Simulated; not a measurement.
# Formation enthalpy from the binary oxides (SrO + TiO2 → SrTiO3), by level of theory

Reference value: -0.290 eV/atom (measured, 298 K, difference of tabulated 298 K formation enthalpies; as tabulated in Friedrich et al. (2018), arXiv:1811.08952).

What do LDA, PBE, PBEsol, PBE-D3(BJ), rVV10, r²SCAN, r²SCAN-D4, r²SCAN+rVV10, HSE06 give, and how far is each from the reference?


| level (code) | value (eV/atom) | difference (eV/atom) |
|---|---|---|
| LDA | -0.272 | +0.018 |
| PBE | -0.222 | +0.068 |
| PBEsol | -0.252 | +0.038 |
| PBE-D3(BJ) | -0.254 | +0.036 |
| rVV10 | -0.245 | +0.045 |
| r²SCAN | -0.267 | +0.023 |
| r²SCAN-D4 | -0.272 | +0.018 |
| r²SCAN+rVV10 | -0.286 | +0.004 |
| HSE06 | -0.243 | +0.047 |

Once the reference is moved by up to 0.020 eV/atom (a margin picked here for doubts on the reference and the settings, and for temperature and zero-point motion) and values within 0.003 eV/atom count as equal, the nearest can be r²SCAN+rVV10 (+0.004 eV/atom), LDA (+0.018 eV/atom), r²SCAN-D4 (+0.018 eV/atom) or r²SCAN (+0.023 eV/atom). Farthest off among them: PBE (+0.068 eV/atom). Within 0.1 eV/atom: LDA, PBE, PBEsol, PBE-D3(BJ), rVV10, r²SCAN, r²SCAN-D4, r²SCAN+rVV10, HSE06.

The reference isn't brought to a static lattice, while the calculations are for one, so the differences are not the levels' errors alone.  LDA, PBE, PBEsol, PBE-D3(BJ), rVV10, r²SCAN, r²SCAN-D4, r²SCAN+rVV10, HSE06: the relaxation could not lower the start's symmetry, so the cell can be a saddle point above a distorted one. The calculations take SrTiO3 as the cubic perovskite, SrO as rock salt and TiO2 as anatase, not rutile, its stable form. If the reference is for rutile, part of each difference comes from the polymorph. Each level is taken at its own relaxed cell. The program's density-functional and Hartree–Fock values are scalar-relativistic unless marked +SOC, with PAW data made under PBE.

Differences are worked out from the printed values.

The program is a quantum-chemistry and plane-wave code.
